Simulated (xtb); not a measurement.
Input file for xtb: GFN2-xTB on NH3 (SMILES N).

```
$ xtb mol.xyz --gfn 2 --sp --chrg 0 --uhf 0
4

N     -0.09383993    -0.07481457     0.31169613
H     -0.30930572     0.89874724     0.49350779
H      0.52874894    -0.11157917    -0.48725244
H     -0.96141658    -0.52830540     0.04871559
```

The head of its log:

```
[...]
           -------------------------------------------------
          |                Calculation Setup                |
           -------------------------------------------------



           -------------------------------------------------
          |                 G F N 2 - x T B                 |
           -------------------------------------------------

        Reference                      10.1021/acs.jctc.8b01176
      * Hamiltonian:
        H0-scaling (s, p, d)           1.850000    2.230000    2.230000
        zeta-weighting                 0.500000
      * Dispersion:
        s8                             2.700000
        a1                             0.520000
        a2                             5.000000
        s9                             5.000000
      * Repulsion:
        kExp                           1.500000    1.000000
        rExp                           1.000000
      * Coulomb:
        alpha                          2.000000
        third order                    shell-resolved
        anisotropic                    true
        a3                             3.000000
        a5                             4.000000
        cn-shift                       1.200000
        cn-exp                         4.000000
        max-rad                        5.000000


          ...................................................
          :                      SETUP                      :
          :.................................................:
          :  # basis functions                   7          :
          :  # atomic orbitals                   7          :
          :  # shells                            5          :
          :  # electrons                         8          :
          :  max. iterations                   250          :
          :  Hamiltonian                  GFN2-xTB          :
          :  restarted?                      false          :
          :  GBSA solvation                  false          :
          :  PC potential                    false          :
          :  electronic temp.          300.0000000     K    :
          :  accuracy                    1.0000000          :
          :  -> integral cutoff          0.2500000E+02      :
          :  -> integral neglect         0.1000000E-07      :
          :  -> SCF convergence          0.1000000E-05 Eh   :
          :  -> wf. convergence          0.1000000E-03 e    :
          :  Broyden damping             0.4000000          :
          :  net charge                          0          :
          :  unpaired electrons                  0          :
          ...................................................

 iter      E             dE          RMSdq      gap      omega  full diag
   1     -4.4678472 -0.446785E+01  0.400E+00   11.63       0.0  T
   2     -4.4815219 -0.136747E-01  0.164E+00   12.19       1.0  T
```

Give the final energy of this run.

-4.4262 hartree.
